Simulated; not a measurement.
With r²SCAN (plane waves, PAW), TiPbO₃ in the cubic perovskite structure (Pm-3m) relaxes to a = 3.936 Å. Ti has 6 nearest neighbours from 1.97 Å (octahedral); Pb has 12 nearest neighbours from 2.78 Å (cuboctahedral). Against the elements it lies at -2.48 eV/atom, with no fitted shifts.

It is gapped at this level: 1.93 eV (smallest direct gap 1.93 eV). The valence maximum lies at X and the conduction minimum at Γ. HSE06 on the same cell gives 2.73 eV. Gap from r²SCAN with spin–orbit coupling: 1.89 eV. The hole mass is 0.25, 0.76, 0.76 mₑ (principal values).

The bulk modulus is 193 GPa. The relaxed-ion elastic constants in GPa are C11 = 320, C12 = 129, C44 = 108. The elastic constants imply a Debye temperature near 509 K. Perturbation theory gives ε∞ = 7.58. Born charges are Ti +7.09, Pb +3.87, O -3.65 e. The phonon dispersion is unstable, down to 173i cm⁻¹. Without the LO–TO term the highest mode at Γ lies at 14.54 THz. Bader charges are Ti +2.34, Pb +1.45, O -1.27 e.

Measured, for comparison: a (Å) 3.930 [0 K or low temperature; 0 K; as given in D. I. Bilc, R. Orlando, R. Shaltaf et al., Physical Review B (2008), arXiv:0805.0753] against 3.936. The calculation is for a static lattice.

This is a known high-temperature phase of the composition, computed here at zero pressure and temperature. The cell was relaxed with r²SCAN under the symmetry of its start. The run is not spin-polarised. The references are the lowest solids computed at this level, not always the standard phases (solids in place of the gases). Scalar-relativistic: spin–orbit coupling is off unless named, which matters more the heavier the elements.

Potentials: the earlier of the program's two PAW sets. The files were generated under PBE; for other functionals the program regenerates the frozen cores, and for LDA and PBEsol the local potential too.
